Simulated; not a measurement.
# Magnetic moment of antiferromagnetic (type II) rock-salt NiO: levels of theory against measurement

Reference value: 1.64 μB (measured, temperature not stated, site moment of the metal atom, antiferromagnet; as tabulated in Liu et al. (2019), arXiv:1902.05025).

| level (code) | value (μB) | cell (Å³/atom) |
|---|---|---|
| LDA | (withheld) | 8.37 |
| PBE | 1.37 | 9.21 |
| PBEsol | (withheld) | 8.74 |
| PBE-D3(BJ) | 1.36 | 9.06 |
| PBE-D4 | 1.36 | 9.01 |
| rVV10 | 1.38 | 9.39 |
| r²SCAN | 1.57 | 9.02 |
| HSE06 | (withheld) | 9.10 |
| r²SCAN0 | 1.73 | 9.06 |

### Question
Some entries are withheld; supply them.

### Answer

- LDA, value (μB): 1.14
- PBEsol, value (μB): 1.29
- HSE06, value (μB): 1.68

Differences against the reference: LDA -0.50 μB, PBE -0.27 μB, PBEsol -0.35 μB, PBE-D3(BJ) -0.28 μB, PBE-D4 -0.28 μB, rVV10 -0.26 μB, r²SCAN -0.07 μB, HSE06 +0.04 μB, r²SCAN0 +0.09 μB.

Nearest, and too close to rank with a margin of 0.10 μB (twice that across the reference) picked here for doubts on the reference and the settings, and for temperature and zero-point motion: HSE06 (+0.04 μB), r²SCAN (-0.07 μB), r²SCAN0 (+0.09 μB). LDA (-0.50 μB) lies farthest from it. Within 0.2 μB: r²SCAN, HSE06, r²SCAN0. Other neutron measurements of NiO give larger moments, and part of the measured moment is orbital, which these spin moments leave out, so the comparison doesn't settle which of these three levels is best.

Computed moments are spin moments: for ferromagnetic elements the cell's total per atom, else within a sphere about the site; measured ones can hold an orbital part. Other magnetic orders were not compared. Spin-polarised runs: LDA (opposed moments), PBE (opposed moments), PBEsol (opposed moments), PBE-D3(BJ) (opposed moments), PBE-D4 (opposed moments), rVV10 (opposed moments), r²SCAN (opposed moments), HSE06 (opposed moments), r²SCAN0 (opposed moments). Values are at the level's own relaxed cell; r²SCAN0 at the measured cell. In the PBE-D3(BJ) cell an interatomic distance lies near a switch of the dispersion term, which can move the relaxed cell. Cutoffs and k meshes differ between the levels. The program's density-functional and Hartree–Fock values are scalar-relativistic unless marked +SOC, with PAW data made under PBE.

Differences are worked out from the printed values.
